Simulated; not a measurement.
PbSe (rock salt, Fm-3m), PBE (plane waves, PAW), all energies at zero smearing, with the estimated change up to a 700 eV cutoff added, with one set of potentials and settings (totals compare only within such a set). Cell of 2 atoms (1 Pb, 1 Se): -17376.624 eV.

| element | reference phase | E (eV/atom) |
|---|---|---|
| Pb | Fm-3m, 1 atoms in the cell | -11906.4191 |
| Se | P3_121, 3 atoms in the cell | -5469.0798 |

Formation energy per atom, worked out: (-17376.624 − 1×(-11906.4191) − 1×(-5469.0798))/2 = -0.563 eV/atom (-54 kJ per mol of atoms), at 0 K, without zero-point energy or fitted corrections.

Measured, for comparison: ΔH_f (eV/atom) -0.52 [room temperature; 298 K; as given in Amanda Wang, Ryan Kingsbury, Matthew McDermott et al., Scientific Reports (2021), doi:10.1038/s41598-021-94550-5] against -0.56. The calculation is for a static lattice.

The PBE relaxation kept the symmetry of its start. The volume moved by -29 % from the start of the relaxation. The references are the lowest solids computed at this level, not always the standard phases. Spin–orbit coupling is left out wherever it is not named.

Potentials: the later of the program's two PAW sets.
